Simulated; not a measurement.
**BNH+ (quintet): correlated methods under varied settings**

Aim: run BNH+ (quintet) at one geometry under a spread of methods and options, and see what each costs and gives.

The runs use an electronic-structure code, Gaussian basis; the settings change from run to run.

22 further runs of the same task are left out: 1 for a mislabelled method, 7 that didn't finish, 14 set aside as unsound or not needed.

**1. The geometry**

The geometry is a PBE0/def2-TZVP stationary point (not a proven minimum) of the parent state, kept for this charge and spin.

3 atoms, charge 1, spin multiplicity 5.

Atoms are counted from 1 here; the program's logs count them from 0.

Bond lengths: B1–N2 1.465 Å, N2–H3 1.030 Å. Angles: B1–N2–H3 111.7°.

Coordinates:

```xyz
3
BHN
B     0.0000    0.0798    0.8638
N     0.0000   -0.1176   -0.5879
H     0.0000    0.7790   -1.0947
```

**2. HF/def2-SVPD**

File in.yaml:

```yaml
crystal:
  periodic: [false, false, false]
  atoms:
    - {symbol: B, position_ang: [0.000000, 0.079752, 0.863775]}
    - {symbol: N, position_ang: [0.000000, -0.117617, -0.587927]}
    - {symbol: H, position_ang: [0.000000, 0.779045, -1.094669]}
basis:
  gaussian: {orbitals: def2-SVPD}
total_charge: 1
magnetization: {spin_polarized: false, initial_magnetization: 4}
hamiltonian: {xc: hf}
scf: {lower_state_search: off}
output: {orbitals: {seedname: orbitals}}
```

On the command line:

```console
dft run in.yaml --threads 1 --pin off --events-out ev --progress --plain --max-ram 2393MiB
```

The program printed:

```text
Functional definition: HF
  name "HF"
  cite "Fock, Z. Phys. 61, 126 (1930) doi:10.1007/BF01340294"
  parent pbe
  exchange = exact_x
  correlation = 0
these checks for a lower state are left out or cut short: stability, starts, cluster_reference, orbital_swaps, neighbouring_geometries, increment
506 factors; their error is unknown
mean field evaluation 1: about -2150.7938 eV, gradient 1.3e1 eV
mean field evaluation 2: about -2152.1016 eV, gradient 3.5e0 eV
mean field evaluation 4: about -2152.2373 eV, gradient 3.8e-1 eV
mean field evaluation 8: about -2152.2752 eV, gradient 1.5e-1 eV
mean field -2152.27527722 eV, -79.0946575731 hartree, gradient 1.3e-6 eV, S^2 6.000000; 0 other end points of the search recorded, 0 dependent functions left out
reference -2152.27527722 eV, -79.0946575731 hartree; 8, 4 occupied and 40, 44 virtual orbitals, 506 factors
Total energy: -2152.27527722 eV, -79.0946575731 hartree
Checks for a lower state left out: stability, starts, cluster_reference, orbital_swaps, neighbouring_geometries, increment
```

Wall time 0.22 s (1 thread of AMD EPYC 7B13, shared host).

**3. NEVPT4(SD)(6,7)/cc-pVDZ**

Changes to in.yaml since step 2:

```diff
@@ -7,7 +7,6 @@
 basis:
-  gaussian: {orbitals: def2-SVPD}
+  gaussian: {orbitals: cc-pVDZ}
 total_charge: 1
 magnetization: {spin_polarized: false, initial_magnetization: 4}
-hamiltonian: {xc: hf}
+correlation: {method: fic_nevpt4_sd, electrons: valence, active_space: {window: {electrons: 6, orbitals: 7}}}
 scf: {lower_state_search: off}
-output: {orbitals: {seedname: orbitals}}
```

Same command.

The program printed, cut to the lines that bear on the results:

```text
Functional definition: HF
  name "HF"
  cite "Fock, Z. Phys. 61, 126 (1930) doi:10.1007/BF01340294"
  parent pbe
[...]
313 factors; integrals over basis functions are off by at most 1.1e-3 eV
[...]
mean field -2154.09517449 eV, -79.1615375643 hartree, gradient 7.4e-7 eV, S^2 6.000000; 0 other end points of the search recorded, 0 dependent functions left out
reference -2154.09517449 eV, -79.1615375643 hartree; 8, 4 occupied and 25, 29 virtual orbitals, 313 factors
state -2154.81999367 eV, -79.1881741781 hartree
state -2154.81999367 eV, -79.1881741781 hartree; corrected -2157.96022384 eV, -79.3035755082 hartree
Total energy: -2157.96022384 eV, -79.3035755082 hartree
Checks for a lower state left out: stability, starts, cluster_reference, orbital_swaps, neighbouring_geometries, increment
```

Run time: 0.85 s. Hardware: 1 thread of AMD EPYC 7B13, shared host.

From the report: 72 determinants; active occupations 1.98, 1.00, 1.00, 1.00, 1.00, 0.02, 0.00.

**4. MRCISD+Q(relaxed)(4,6)/cc-pVDZ**

Changes to in.yaml since step 3:

```diff
@@ -10,3 +10,2 @@
 magnetization: {spin_polarized: false, initial_magnetization: 4}
-correlation: {method: fic_nevpt4_sd, electrons: valence, active_space: {window: {electrons: 6, orbitals: 7}}}
-scf: {lower_state_search: off}
+correlation: {method: fic_mrcisd_q_relaxed, electrons: outside_noble_gas, active_space: {window: {electrons: 4, orbitals: 6}}}
```

Launched as before.

The program printed, cut to the lines that bear on the results:

```text
Functional definition: HF
  name "HF"
  cite "Fock, Z. Phys. 61, 126 (1930) doi:10.1007/BF01340294"
  parent pbe
[...]
313 factors; integrals over basis functions are off by at most 1.1e-3 eV
[...]
mean field -2154.09517449 eV, -79.1615375643 hartree, gradient 7.4e-7 eV, S^2 6.000000; 6 other end points of the search recorded, 0 dependent functions left out
reference -2154.09517449 eV, -79.1615375643 hartree; 8, 4 occupied and 25, 29 virtual orbitals, 313 factors
state -2154.20745460 eV, -79.1656637823 hartree
contracted CI cycle   1: correlation 0.00000000 eV, 0.0000000000 hartree, residual 1.77e1 eV
contracted CI cycle   2: correlation -3.51918063 eV, -0.1293275028 hartree, residual 3.02e0 eV
contracted CI cycle   3: correlation -3.64973074 eV, -0.1341251306 hartree, residual 9.53e-1 eV
contracted CI cycle   4: correlation -3.66451375 eV, -0.1346683965 hartree, residual 3.43e-1 eV
[...]
contracted CI cycle   3: correlation -3.70077554 eV, -0.1360009928 hartree, residual 6.90e-1 eV
contracted CI cycle   4: correlation -3.70900901 eV, -0.1363035669 hartree, residual 2.25e-1 eV
contracted CI cycle   5: correlation -3.70995128 eV, -0.1363381947 hartree, residual 7.78e-2 eV
contracted CI cycle   6: correlation -3.71006944 eV, -0.1363425373 hartree, residual 2.74e-2 eV
contracted CI cycle   7: correlation -3.71008406 eV, -0.1363430746 hartree, residual 9.22e-3 eV
contracted CI cycle   8: correlation -3.71008576 eV, -0.1363431369 hartree, residual 3.47e-3 eV
contracted CI cycle   9: correlation -3.71008605 eV, -0.1363431476 hartree, residual 1.70e-3 eV
contracted CI cycle  10: correlation -3.71008613 eV, -0.1363431506 hartree, residual 8.91e-4 eV
state -2154.15916164 eV, -79.1638890489 hartree; corrected -2158.06543288 eV, -79.3074418690 hartree
state -2154.20745460 eV, -79.1656637823 hartree; corrected -2158.06946245 eV, -79.3075899531 hartree
Total energy: -2158.06946245 eV, -79.3075899531 hartree
```

It took 2.2 s on 1 thread of AMD EPYC 7B13, shared host.

From the report: 8 determinants; active occupations 1.00, 1.00, 1.00, 1.00, 0.00, 0.00.

**5. CASSCF(4,6)/cc-pVDZ**

Changes to in.yaml since step 4:

```diff
@@ -10,2 +10,3 @@
 magnetization: {spin_polarized: false, initial_magnetization: 4}
-correlation: {method: fic_mrcisd_q_relaxed, electrons: outside_noble_gas, active_space: {window: {electrons: 4, orbitals: 6}}}
+correlation: {active_space: {window: {electrons: 4, orbitals: 6}}}
+output: {forces: true}
```

Same command.

The program printed, cut to the lines that bear on the results:

```text
Functional definition: HF
  name "HF"
  cite "Fock, Z. Phys. 61, 126 (1930) doi:10.1007/BF01340294"
  parent pbe
[...]
313 factors; integrals over basis functions are off by at most 1.1e-3 eV
[...]
mean field -2154.09517449 eV, -79.1615375643 hartree, gradient 7.4e-7 eV, S^2 6.000000; 6 other end points of the search recorded, 0 dependent functions left out
reference -2154.09517449 eV, -79.1615375643 hartree; 8, 4 occupied and 25, 29 virtual orbitals, 313 factors
state -2154.20745460 eV, -79.1656637823 hartree
[...]
Total energy: -2154.20745460 eV, -79.1656637823 hartree
Atom 0 at     0.000000     0.079752     0.863775 Å, force    -0.000000    -0.995418     3.628057 eV/Å
Atom 1 at     0.000000    -0.117617    -0.587927 Å, force     0.000000     1.871054    -1.712737 eV/Å
Atom 2 at     0.000000     0.779045    -1.094669 Å, force    -0.000000    -0.875636    -1.915320 eV/Å
Dipole moment:    -0.000000     0.192594    -0.272325 e Å
```

It took 0.83 s on 1 thread of AMD EPYC 7B13, shared host.

From the report: 15 determinants; active occupations 1.00, 1.00, 1.00, 1.00, 0.00, 0.00.

**6. NEVPT2(6,6)/cc-pVDZ**

Changes to in.yaml since step 5:

```diff
@@ -10,3 +10,3 @@
 magnetization: {spin_polarized: false, initial_magnetization: 4}
-correlation: {active_space: {window: {electrons: 4, orbitals: 6}}}
-output: {forces: true}
+correlation: {method: sc_nevpt2, electrons: all, active_space: {window: {electrons: 6, orbitals: 6}, states: [{multiplicity: 5, weights: [1, 1, 0.5]}, {multiplicity: 7, weights: [1]}], root: 2}}
+accuracy: high
```

Launched as before.

The program printed, cut to the lines that bear on the results:

```text
Functional definition: HF
  name "HF"
  cite "Fock, Z. Phys. 61, 126 (1930) doi:10.1007/BF01340294"
  parent pbe
[...]
685 factors; integrals over basis functions are off by at most 3.3e-9 eV
[...]
mean field -2154.09520172 eV, -79.1615385650 hartree, gradient 1.7e-8 eV, S^2 6.000000; 6 other end points of the search recorded, 0 dependent functions left out
reference -2154.09520172 eV, -79.1615385650 hartree; 8, 4 occupied and 25, 29 virtual orbitals, 685 factors
state -2153.92367222 eV, -79.1552349721 hartree
state -2153.51804460 eV, -79.1403284320 hartree
state -2148.79787364 eV, -78.9668653488 hartree
state -2153.92367222 eV, -79.1552349721 hartree; corrected -2157.34926631 eV, -79.2811232331 hartree
state -2153.51804460 eV, -79.1403284320 hartree; corrected -2156.93742288 eV, -79.2659882660 hartree
state -2148.79787364 eV, -78.9668653488 hartree; corrected -2152.38552750 eV, -79.0987091963 hartree
state -2142.35532222 eV, -78.7301059511 hartree
state -2142.35532222 eV, -78.7301059511 hartree; corrected -2145.49787248 eV, -78.8455925431 hartree
Total energy: -2152.38552750 eV, -79.0987091963 hartree
```

Run time: 0.7 s. Hardware: 1 thread of AMD EPYC 7B13, shared host.


**7. BCCD on ROHF/cc-pVDZ**

File in.yaml:

```yaml
crystal:
  periodic: [false, false, false]
  atoms:
    - {symbol: B, position_ang: [0.000000, 0.079752, 0.863775]}
    - {symbol: N, position_ang: [0.000000, -0.117617, -0.587927]}
    - {symbol: H, position_ang: [0.000000, 0.779045, -1.094669]}
basis:
  gaussian: {orbitals: cc-pVDZ}
total_charge: 1
magnetization: {spin_polarized: false, initial_magnetization: 4}
correlation: {method: bccd, electrons: valence}
```

Same command.

The program printed, cut to the lines that bear on the results:

```text
Functional definition: HF
  name "HF"
  cite "Fock, Z. Phys. 61, 126 (1930) doi:10.1007/BF01340294"
  parent pbe
[...]
313 factors; integrals over basis functions are off by at most 1.1e-3 eV
[...]
mean field -2154.09517449 eV, -79.1615375643 hartree, gradient 7.4e-7 eV, S^2 6.000000; 6 other end points of the search recorded, 0 dependent functions left out
[...]
determinant -2154.09517449 eV, -79.1615375643 hartree, with singles and doubles -2157.97554155 eV, -79.3041384238 hartree
determinant -2153.69635303 eV, -79.1468811460 hartree, with singles and doubles -2157.56875935 eV, -79.2891894535 hartree
determinant -2154.09517449 eV, -79.1615375643 hartree, with singles and doubles -2157.97563539 eV, -79.3041418720 hartree
determinant -2153.69635303 eV, -79.1468811460 hartree, with singles and doubles -2157.56900751 eV, -79.2891985732 hartree
2 core orbitals not correlated: weight in the atoms' cores, before any rotation towards them, 1.000 or more for the frozen orbitals, at most 0.000 for the correlated occupied ones
reference -2154.09517449 eV, -79.1615375643 hartree; 6, 2 occupied and 25, 29 virtual orbitals, 313 factors
second order -3.17965848 eV of doubles, -0.07763261 eV of singles
cycle   1  -3.87945225 eV  change    1.0e-3 eV  update   2.8e-3
[...]
cycle   7  -3.87830858 eV  change    1.1e-6 eV  update   6.3e-6
Total energy: -2157.97348307 eV, -79.3040627757 hartree
```

It took 1.1 s on 1 thread of AMD EPYC 7B13, shared host.

From the report: correlation -3.8783 eV; largest double amplitude 0.03.

**8. NEVPT4(SD)(4,7)/cc-pVDZ**

Changes to in.yaml since step 7:

```diff
@@ -10,2 +10,4 @@
 magnetization: {spin_polarized: false, initial_magnetization: 4}
-correlation: {method: bccd, electrons: valence}
+hamiltonian: {pseudopotentials: {relativity: scalar}}
+correlation: {method: fic_nevpt4_sd, electrons: outside_noble_gas, active_space: {window: {electrons: 4, orbitals: 7}}}
+scf: {lower_state_search: off}
```

Launched as before.

The program printed, cut to the lines that bear on the results:

```text
Functional definition: HF
  name "HF"
  cite "Fock, Z. Phys. 61, 126 (1930) doi:10.1007/BF01340294"
  parent pbe
[...]
313 factors; integrals over basis functions are off by at most 1.1e-3 eV
[...]
mean field -2155.01599917 eV, -79.1953772470 hartree, gradient 7.5e-7 eV, S^2 6.000000; 0 other end points of the search recorded, 0 dependent functions left out
reference -2155.01599917 eV, -79.1953772470 hartree; 8, 4 occupied and 25, 29 virtual orbitals, 313 factors
state -2155.15148002 eV, -79.2003560765 hartree
state -2155.15148002 eV, -79.2003560765 hartree; corrected -2158.90007798 eV, -79.3381145108 hartree
Total energy: -2158.90007798 eV, -79.3381145108 hartree
Relativity: scalar
Checks for a lower state left out: stability, starts, cluster_reference, orbital_swaps, neighbouring_geometries, increment
```

It took 0.86 s on 1 thread of AMD EPYC 7B13, shared host.

From the report: 20 determinants; active occupations 1.00, 1.00, 1.00, 1.00, 0.00, 0.00, 0.00.

**9. BCCD/cc-pVDZ**

File in.yaml:

```yaml
crystal:
  periodic: [false, false, false]
  atoms:
    - {symbol: B, position_ang: [0.000000, 0.079752, 0.863775]}
    - {symbol: N, position_ang: [0.000000, -0.117617, -0.587927]}
    - {symbol: H, position_ang: [0.000000, 0.779045, -1.094669]}
basis:
  gaussian: {orbitals: cc-pVDZ}
total_charge: 1
magnetization: {spin_polarized: false, initial_magnetization: 4}
hamiltonian: {xc: {name: PBE}}
correlation: {method: bccd, electrons: outside_noble_gas}
output: {forces: true}
```

Same command.

The program printed, cut to the lines that bear on the results:

```text
Functional definition: PBE
  name "PBE"
  cite "Perdew, Burke & Ernzerhof, Phys. Rev. Lett. 77, 3865 (1996) doi:10.1103/PhysRevLett.77.3865"
  parent pbe
[...]
313 factors; integrals over basis functions are off by at most 1.1e-3 eV
[...]
mean field -2160.52437292 eV, -79.3978062488 hartree, gradient 1.8e-6 eV, S^2 6.000000; 6 other end points of the search recorded, 0 dependent functions left out
[...]
2 core orbitals not correlated: weight in the atoms' cores, before any rotation towards them, 1.000 or more for the frozen orbitals, at most 0.000 for the correlated occupied ones
reference -2153.83258289 eV, -79.1518875012 hartree; 6, 2 occupied and 25, 29 virtual orbitals, 313 factors
second order -3.32373886 eV of doubles, -0.22146409 eV of singles
cycle   1  -3.96440904 eV  change   -4.2e-1 eV  update   3.9e-2
[...]
cycle  15  -4.09942178 eV  change   -7.9e-8 eV  update   1.1e-7
[...]
Total energy: -2157.93200468 eV, -79.3025384731 hartree
Atom 0 at     0.000000     0.079752     0.863775 Å, force     0.000000    -0.924578     4.087323 eV/Å
Atom 1 at     0.000000    -0.117617    -0.587927 Å, force     0.000000     1.043996    -1.758232 eV/Å
Atom 2 at     0.000000     0.779045    -1.094669 Å, force     0.000000    -0.119418    -2.329091 eV/Å
Dipole moment:    -0.000000     0.190407    -0.277865 e Å
```

It took 2.7 s on 1 thread of AMD EPYC 7B13, shared host.

From the report: correlation -4.0994 eV; largest double amplitude 0.03.

**10. NEVPT2(6,9)/cc-pVDZ**

File in.yaml:

```yaml
crystal:
  periodic: [false, false, false]
  atoms:
    - {symbol: B, position_ang: [0.000000, 0.079752, 0.863775]}
    - {symbol: N, position_ang: [0.000000, -0.117617, -0.587927]}
    - {symbol: H, position_ang: [0.000000, 0.779045, -1.094669]}
basis:
  gaussian: {orbitals: cc-pVDZ, point_charges: [{charge: -0.50, position_ang: [4.643, -0.731, 0.828]}]}
total_charge: 1
magnetization: {spin_polarized: false, initial_magnetization: 4}
correlation: {method: sc_nevpt2, electrons: outside_noble_gas, active_space: {window: {electrons: 6, orbitals: 9}}}
output: {forces: true}
```

Same command.

The program printed, cut to the lines that bear on the results:

```text
Functional definition: HF
  name "HF"
  cite "Fock, Z. Phys. 61, 126 (1930) doi:10.1007/BF01340294"
  parent pbe
[...]
313 factors; integrals over basis functions are off by at most 1.0e-3 eV
[...]
mean field -2155.58167499 eV, -79.2161654503 hartree, gradient 6.9e-6 eV, S^2 6.000000; 4 other end points of the search recorded, 0 dependent functions left out
reference -2155.58167499 eV, -79.2161654503 hartree; 8, 4 occupied and 25, 29 virtual orbitals, 313 factors
state -2156.70276939 eV, -79.2573649095 hartree
state -2156.70276939 eV, -79.2573649095 hartree; corrected -2158.90989435 eV, -79.3384752556 hartree
[...]
Total energy: -2158.90989435 eV, -79.3384752556 hartree
Atom 0 at     0.000000     0.079752     0.863775 Å, force     0.115772    -0.991262     3.755769 eV/Å
Atom 1 at     0.000000    -0.117617    -0.587927 Å, force     0.095333     0.989578    -1.346149 eV/Å
Atom 2 at     0.000000     0.779045    -1.094669 Å, force     0.086756    -0.059341    -2.345514 eV/Å
Dipole moment:     0.038920     0.186836    -0.262664 e Å
```

Run time: 4.2 s. Hardware: 1 thread of AMD EPYC 7B13, shared host.

From the report: 1,134 determinants; active occupations 1.97, 1.00, 1.00, 1.00, 1.00, 0.02, 0.00, 0.00, 0.00.

**11. The runs in one table**


```
                                             level         correlated  functions  energy (eV)  from UCCSDT(Q) (meV)    time
                                      HF/def2-SVPD                            48   -2152.2753                        0.22 s
                           NEVPT4(SD)(6,7)/cc-pVDZ            valence         33   -2157.9602                        0.85 s
                    MRCISD+Q(relaxed)(4,6)/cc-pVDZ  outside noble gas         33   -2158.0695                  -6.0   2.2 s
                               CASSCF(4,6)/cc-pVDZ                            33   -2154.2075                3856.0  0.83 s
NEVPT2(6,6)/cc-pVDZ (excited root 2 of an average)                all         33   -2152.3855                         0.7 s
                              BCCD on ROHF/cc-pVDZ            valence         33   -2157.9735                  90.0   1.1 s
          NEVPT4(SD)(4,7)/cc-pVDZ (relativity set)  outside noble gas         33   -2158.9001                        0.86 s
                    BCCD/cc-pVDZ (on PBE orbitals)  outside noble gas         33   -2157.9320                 131.5   2.7 s
       NEVPT2(6,9)/cc-pVDZ (beside a point charge)  outside noble gas         33   -2158.9099                         4.2 s
```

**12. What came out**

```
quantity                                               value
    runs                                                   9
quickest                                HF/def2-SVPD, 0.22 s
 slowest  NEVPT2(6,9)/cc-pVDZ (beside a point charge), 4.2 s
```

In words: Total energies in different bases, with other cores or another treatment of relativity can't be set against each other. NEVPT2(6,9)/cc-pVDZ (beside a point charge) took 19 times as long as HF/def2-SVPD; the jobs differ in more than the method. Among the correlated runs with a miss given, it spans -6 to +131 meV. Hartree-Fock, CASSCF and CASCI lack dynamic correlation by design. Cores frozen from Kohn-Sham orbitals shift the total energy.
